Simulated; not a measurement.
# Si2N+ (quintet): one geometry, many settings

What do other methods and options give for Si2N+ (quintet) at this geometry, and how long do they take?

The runs use an electronic-structure code, Gaussian basis; the settings change from run to run.

40 further runs of the same task are left out: 6 for a known fault of the program, 15 that didn't finish, 19 set aside as unsound or not needed.

## (1) The geometry

The geometry is a PBE0/def2-TZVP stationary point (not a proven minimum) of the parent state, kept for this charge and spin.

3 atoms, charge 1, spin multiplicity 5.

Atoms are counted from 1 here; the program's logs count them from 0.

Bond lengths: Si1–N2 1.661 Å, N2–Si3 1.597 Å. Angles: Si1–N2–Si3 180.0°.

## (2) NEVPT2(4,6)/cc-pVDZ

in.yaml reads:

```yaml
crystal:
  periodic: [false, false, false]
  atoms:
    - {symbol: Si, position_ang: [0.000000, 0.000000, 1.639800]}
    - {symbol: N, position_ang: [0.000000, 0.000000, -0.021300]}
    - {symbol: Si, position_ang: [0.000000, 0.000000, -1.618500]}
basis:
  gaussian: {orbitals: cc-pVDZ}
total_charge: 1
magnetization: {spin_polarized: false, initial_magnetization: 4}
correlation: {method: sc_nevpt2, electrons: outside_noble_gas, active_space: {window: {electrons: 4, orbitals: 6}}}
```

The run is started by

```sh
> dft run in.yaml --threads 1 --pin off --events-out ev --progress --plain --max-ram 2393MiB
```

The log of the run (excerpt; [...] marks lines left out):

```text
Functional definition: HF
  name "HF"
  cite "Fock, Z. Phys. 61, 126 (1930) doi:10.1007/BF01340294"
  parent pbe
[...]
506 factors; integrals over basis functions are off by at most 6.9e-4 eV
[...]
mean field -17193.53246199 eV, -631.8506637832 hartree, gradient 2.0e-6 eV, S^2 6.000000; 17 other end points of the search recorded, 0 dependent functions left out
reference -17193.53246199 eV, -631.8506637832 hartree; 19, 15 occupied and 31, 35 virtual orbitals, 506 factors
state -17193.65815559 eV, -631.8552829378 hartree
state -17193.65815559 eV, -631.8552829378 hartree; corrected -17199.38917435 eV, -632.0658939926 hartree
state -17193.14561454 eV, -631.8364474017 hartree
state -17193.14561454 eV, -631.8364474017 hartree; corrected -17200.16695503 eV, -632.0944769055 hartree
state -17193.14561454 eV, -631.8364474017 hartree; corrected -17200.16695503 eV, -632.0944769055 hartree
state -17193.33773187 eV, -631.8435075834 hartree
state -17193.33773187 eV, -631.8435075834 hartree; corrected -17199.15272743 eV, -632.0572047287 hartree
state -17193.14561454 eV, -631.8364474017 hartree; corrected -17200.16695503 eV, -632.0944769055 hartree
WARN: the results are in doubt because another end's mean lies 0.513 eV lower, and its corrected mean 0.778 eV higher
Total energy: -17200.16695503 eV, -632.0944769055 hartree
In doubt: another end's mean lies 0.513 eV lower, and its corrected mean 0.778 eV higher
```

Wall time 10 s (1 thread of Intel Xeon 6975P-C, shared host).

From the report: 4 determinants; active occupations 1.00, 1.00, 0.89, 0.89, 0.11, 0.11. Mind the lines of doubt at the end of the log.

## (3) BCCD on UHF/6-31G

in.yaml reads:

```yaml
crystal:
  periodic: [false, false, false]
  atoms:
    - {symbol: Si, position_ang: [0.000000, 0.000000, 1.639800]}
    - {symbol: N, position_ang: [0.000000, 0.000000, -0.021300]}
    - {symbol: Si, position_ang: [0.000000, 0.000000, -1.618500]}
basis:
  gaussian: {orbitals: 6-31G}
total_charge: 1
magnetization: {spin_polarized: true, initial_magnetization: 4}
correlation: {method: bccd, electrons: all}
output: {forces: true}
```

Same command.

The log of the run (excerpt; [...] marks lines left out):

```text
Functional definition: HF
  name "HF"
  cite "Fock, Z. Phys. 61, 126 (1930) doi:10.1007/BF01340294"
  parent pbe
[...]
412 factors; integrals over basis functions are off by at most 8.6e-5 eV
[...]
mean field -17191.38925298 eV, -631.7719023048 hartree, gradient 4.4e-6 eV, S^2 6.608929; 9 other end points of the search recorded, 0 dependent functions left out
determinant -17191.38925298 eV, -631.7719023048 hartree, with singles and doubles -17196.17608246 eV, -631.9478150436 hartree
determinant -17190.90934947 eV, -631.7542661762 hartree, with singles and doubles -17195.19276772 eV, -631.9116788934 hartree
determinant -17190.65176053 eV, -631.7447999573 hartree, with singles and doubles -17195.02867580 eV, -631.9056486267 hartree
determinant -17189.55397053 eV, -631.7044569187 hartree, with singles and doubles -17193.84992734 eV, -631.8623304196 hartree
reference -17191.38925298 eV, -631.7719023048 hartree; 19, 15 occupied and 16, 20 virtual orbitals, 412 factors
second order -3.99429835 eV of doubles, -0.00000000 eV of singles
cycle   1  -4.72331088 eV  change    6.4e-2 eV  update   3.1e-2
[...]
cycle  16  -4.74813596 eV  change    1.0e-6 eV  update   7.4e-7
WARN: the results are in doubt because among natural orbitals full CI differs from the method by -0.094 eV
[...]
Total energy: -17196.13738894 eV, -631.9463930829 hartree
Atom 0 at     0.000000     0.000000     1.639800 Å, force    -0.000000    -0.000000     0.647085 eV/Å
Atom 1 at     0.000000     0.000000    -0.021300 Å, force     0.000000     0.000000     1.841547 eV/Å
Atom 2 at     0.000000     0.000000    -1.618500 Å, force     0.000000     0.000000    -2.488633 eV/Å
Dipole moment:    -0.000000    -0.000000    -0.099323 e Å
In doubt: among natural orbitals full CI differs from the method by -0.094 eV
```

Wall time 8.5 s (1 thread of Intel Xeon 6975P-C, shared host).

From the report: ⟨S²⟩ of the determinant 6.609 (pure quintet: 6.00); correlation -4.7481 eV; largest double amplitude 0.08. The determinant is far from a pure spin state, so its energy mixes those of several spin states (harmless only where they are near-degenerate, as at dissociation). The program marks this result as in doubt; its last lines say why.

## (4) BCCD/cc-pVDZ

in.yaml reads:

```yaml
crystal:
  periodic: [false, false, false]
  atoms:
    - {symbol: Si, position_ang: [0.000000, 0.000000, 1.639800]}
    - {symbol: N, position_ang: [0.000000, 0.000000, -0.021300]}
    - {symbol: Si, position_ang: [0.000000, 0.000000, -1.618500]}
basis:
  gaussian: {orbitals: cc-pVDZ}
total_charge: 1
magnetization: {spin_polarized: false, initial_magnetization: 4}
hamiltonian: {xc: {name: B3LYP}}
correlation: {method: bccd, electrons: outside_noble_gas}
scf: {lower_state_search: light}
```

Same command.

The log of the run (excerpt; [...] marks lines left out):

```text
Functional definition: B3LYP
  name "B3LYP"
  cite "Stephens, Devlin, Chabalowski & Frisch, J. Phys. Chem. 98, 11623 (1994) doi:10.1021/j100096a001"
  cite "Becke, Phys. Rev. A 38, 3098 (1988) doi:10.1103/PhysRevA.38.3098"
  cite "Lee, Yang & Parr, Phys. Rev. B 37, 785 (1988) doi:10.1103/PhysRevB.37.785"
  cite "Vosko, Wilk & Nusair, Can. J. Phys. 58, 1200 (1980) doi:10.1139/p80-159"
[...]
506 factors; integrals over basis functions are off by at most 6.9e-4 eV
[...]
mean field -17230.64028941 eV, -633.2143512885 hartree, gradient 4.8e-6 eV, S^2 6.000000; 6 other end points of the search recorded, 0 dependent functions left out
unrestricted determinant -17193.62232126 eV, -631.8539660504 hartree, S^2 6.5576
11 core orbitals not correlated: weight in the atoms' cores, before any rotation towards them, 1.000 or more for the frozen orbitals, at most 0.000 for the correlated occupied ones
reference -17191.94518176 eV, -631.7923323106 hartree; 8, 4 occupied and 31, 35 virtual orbitals, 506 factors
second order -8.42154131 eV of doubles, -0.57707275 eV of singles
cycle   1  -8.24864992 eV  change    5.8e-1 eV  update   1.2e-1
[...]
cycle  14  -8.71137578 eV  change   -1.3e-6 eV  update   6.8e-6
WARN: the results are in doubt because among natural orbitals full CI differs from the method by -0.094 eV
Total energy: -17200.65655754 eV, -632.1124694657 hartree
In doubt: among natural orbitals full CI differs from the method by -0.094 eV
```

Run time: 4.6 s. Hardware: 1 thread of Intel Xeon 6975P-C, shared host.

From the report: correlation -8.7114 eV; largest double amplitude 0.11. The program marks this result as in doubt; its last lines say why.

## (5) BCCD(T) on ROHF/cc-pVDZ

in.yaml: that of step 4 with these lines changed.

```diff
@@ -10,4 +10,3 @@
 magnetization: {spin_polarized: false, initial_magnetization: 4}
-hamiltonian: {xc: {name: B3LYP}}
-correlation: {method: bccd, electrons: outside_noble_gas}
+correlation: {method: bccd_t, electrons: outside_noble_gas, diis_vectors: 4}
 scf: {lower_state_search: light}
```

Same command.

The log of the run (excerpt; [...] marks lines left out):

```text
Functional definition: HF
  name "HF"
  cite "Fock, Z. Phys. 61, 126 (1930) doi:10.1007/BF01340294"
  parent pbe
[...]
506 factors; integrals over basis functions are off by at most 6.9e-4 eV
[...]
mean field -17193.53246199 eV, -631.8506637832 hartree, gradient 2.0e-6 eV, S^2 6.000000; 28 other end points of the search recorded, 0 dependent functions left out
[...]
determinant -17193.53246199 eV, -631.8506637832 hartree, with singles and doubles -17200.36650513 eV, -632.1018102365 hartree
determinant -17193.21783465 eV, -631.8391014417 hartree, with singles and doubles -17200.17461954 eV, -632.0947585710 hartree
determinant -17192.87444196 eV, -631.8264819933 hartree, with singles and doubles -17200.70275475 eV, -632.1141671820 hartree
determinant -17192.52081644 eV, -631.8134864952 hartree, with singles and doubles -17200.77400457 eV, -632.1167855645 hartree
[...]
determinant -17193.53246199 eV, -631.8506637832 hartree, with singles and doubles -17200.37740744 eV, -632.1022108887 hartree
determinant -17192.87444196 eV, -631.8264819933 hartree, with singles and doubles -17200.71666802 eV, -632.1146784853 hartree
determinant -17192.52081644 eV, -631.8134864952 hartree, with singles and doubles -17200.77264618 eV, -632.1167356446 hartree
unrestricted determinant -17193.63013579 eV, -631.8542532293 hartree, S^2 6.0067
11 core orbitals not correlated: weight in the atoms' cores, before any rotation towards them, 1.000 or more for the frozen orbitals, at most 0.000 for the correlated occupied ones
reference -17192.52081644 eV, -631.8134864952 hartree; 8, 4 occupied and 31, 35 virtual orbitals, 506 factors
second order -7.71418350 eV of doubles, -0.20943194 eV of singles
cycle   1  -8.18759960 eV  change    6.4e-2 eV  update   6.2e-2
[...]
cycle  15  -8.24240354 eV  change   -1.7e-6 eV  update   4.4e-6
perturbative correction -0.44523602 eV, -0.0163621220 hartree
Total energy: -17201.20845600 eV, -632.1327513602 hartree
```

Run time: 13 s. Hardware: 1 thread of Intel Xeon 6975P-C, shared host.

From the report: correlation -8.6876 eV; largest double amplitude 0.11.

## (6) CCSDT(Q) on ROHF/STO-3G

in.yaml reads:

```yaml
crystal:
  periodic: [false, false, false]
  atoms:
    - {symbol: Si, position_ang: [0.000000, 0.000000, 1.639800]}
    - {symbol: N, position_ang: [0.000000, 0.000000, -0.021300]}
    - {symbol: Si, position_ang: [0.000000, 0.000000, -1.618500]}
basis:
  gaussian: {orbitals: STO-3G, fitting: {mean_field: def2-universal-jkfit}}
total_charge: 1
magnetization: {spin_polarized: false, initial_magnetization: 4}
correlation: {method: ccsdt_q, electrons: outside_noble_gas}
output: {forces: true}
```

Launched as before.

The log of the run (excerpt; [...] marks lines left out):

```text
Functional definition: HF
  name "HF"
  cite "Fock, Z. Phys. 61, 126 (1930) doi:10.1007/BF01340294"
  parent pbe
[...]
333 factors; integrals over basis functions are off by at most 7.5e-3 eV
[...]
mean field -16995.62408073 eV, -624.5776649190 hartree, gradient 8.9e-7 eV, S^2 6.000000; 20 other end points of the search recorded, 0 dependent functions left out
[...]
determinant -16995.62408073 eV, -624.5776649190 hartree, with singles and doubles -16998.50344316 eV, -624.6834795367 hartree
determinant -16995.19593675 eV, -624.5619309180 hartree, with singles and doubles -16998.26997498 eV, -624.6748997392 hartree
determinant -16994.16746146 eV, -624.5241351480 hartree, with singles and doubles -16996.89839526 eV, -624.6244951143 hartree
determinant -16993.87517662 eV, -624.5133938785 hartree, with singles and doubles -16995.94125321 eV, -624.5893207928 hartree
[...]
unrestricted determinant -16995.95475582 eV, -624.5898170043 hartree, S^2 6.8271
11 core orbitals not correlated: weight in the atoms' cores, before any rotation towards them, 1.000 or more for the frozen orbitals, at most 0.000 for the correlated occupied ones
reference -16993.73102603 eV, -624.5080964419 hartree; 8, 4 occupied and 4, 8 virtual orbitals, 333 factors
second order -4.58131430 eV of doubles, -0.27872131 eV of singles
cycle   1  -4.45198720 eV  change    4.4e-1 eV  update   2.0e-1
[...]
cycle  22  -5.59564358 eV  change    2.9e-8 eV  update   2.2e-7
perturbative correction -0.00029081 eV, -0.0000106871 hartree
[...]
Total energy: -16999.32696042 eV, -624.7137432377 hartree
Atom 0 at     0.000000     0.000000     1.639800 Å, force     0.000000     0.000000    -1.005980 eV/Å
Atom 1 at     0.000000     0.000000    -0.021300 Å, force    -0.000000    -0.000000     1.327325 eV/Å
Atom 2 at     0.000000     0.000000    -1.618500 Å, force     0.000000     0.000000    -0.321345 eV/Å
Dipole moment:     0.000000    -0.000000    -0.070850 e Å
```

Run time: 12 s. Hardware: 1 thread of Intel Xeon 6975P-C, shared host; peak memory 0.25 GiB.

From the report: correlation -5.5959 eV; T1 0.076; largest double amplitude 0.13.

## (7) CISD/def2-mTZVP

in.yaml reads:

```yaml
crystal:
  periodic: [false, false, false]
  atoms:
    - {symbol: Si, position_ang: [0.000000, 0.000000, 1.639800]}
    - {symbol: N, position_ang: [0.000000, 0.000000, -0.021300]}
    - {symbol: Si, position_ang: [0.000000, 0.000000, -1.618500]}
basis:
  gaussian: {orbitals: def2-mTZVP}
total_charge: 1
magnetization: {spin_polarized: false, initial_magnetization: 4}
hamiltonian: {pseudopotentials: {relativity: none}}
correlation: {active_space: {ras: {orbitals: [4, 4, 44], electrons: 12, max_holes: 2, max_particles: 2}, fixed_orbitals: true}}
scf: {lower_state_search: off}
```

The command is unchanged.

The log of the run (excerpt; [...] marks lines left out):

```text
Functional definition: HF
  name "HF"
  cite "Fock, Z. Phys. 61, 126 (1930) doi:10.1007/BF01340294"
  parent pbe
[...]
519 factors; integrals over basis functions are off by at most 1.2e-3 eV
[...]
mean field -17193.60815786 eV, -631.8534455550 hartree, gradient 1.7e-6 eV, S^2 6.000000; 0 other end points of the search recorded, 0 dependent functions left out
reference -17193.60815786 eV, -631.8534455550 hartree; 19, 15 occupied and 44, 48 virtual orbitals, 519 factors
state -17200.55986328 eV, -632.1089160174 hartree
Total energy: -17200.55986328 eV, -632.1089160174 hartree
Checks for a lower state left out: stability, starts, cluster_reference, orbital_swaps, neighbouring_geometries, increment
```

It took 36 s on 1 thread of Intel Xeon 6975P-C, shared host.

From the report: 210,673 determinants.

## (8) The runs in one table

 † marks a result that the program doubts.

| level | correlated | functions | energy (eV) | time |
| --- | --- | --- | --- | --- |
| NEVPT2(4,6)/cc-pVDZ † | outside noble gas | 50 | -17200.1670 | 10 s |
| BCCD on UHF/6-31G † | all | 35 | -17196.1374 | 8.5 s |
| BCCD/cc-pVDZ (on B3LYP orbitals) † | outside noble gas | 50 | -17200.6566 | 4.6 s |
| BCCD(T) on ROHF/cc-pVDZ | outside noble gas | 50 | -17201.2085 | 13 s |
| CCSDT(Q) on ROHF/STO-3G | outside noble gas | 23 | -16999.3270 | 12 s |
| CISD/def2-mTZVP | valence | 63 | -17200.5599 | 36 s |

## (9) Results

```
quantity                                      value
    runs                                          6
quickest  BCCD/cc-pVDZ (on B3LYP orbitals) †, 4.6 s
 slowest                      CISD/def2-mTZVP, 36 s
```

Total energies in different bases, with other cores or another treatment of relativity can't be set against each other. CISD/def2-mTZVP took 8 times as long as BCCD/cc-pVDZ (on B3LYP orbitals) †; the jobs differ in more than the method.
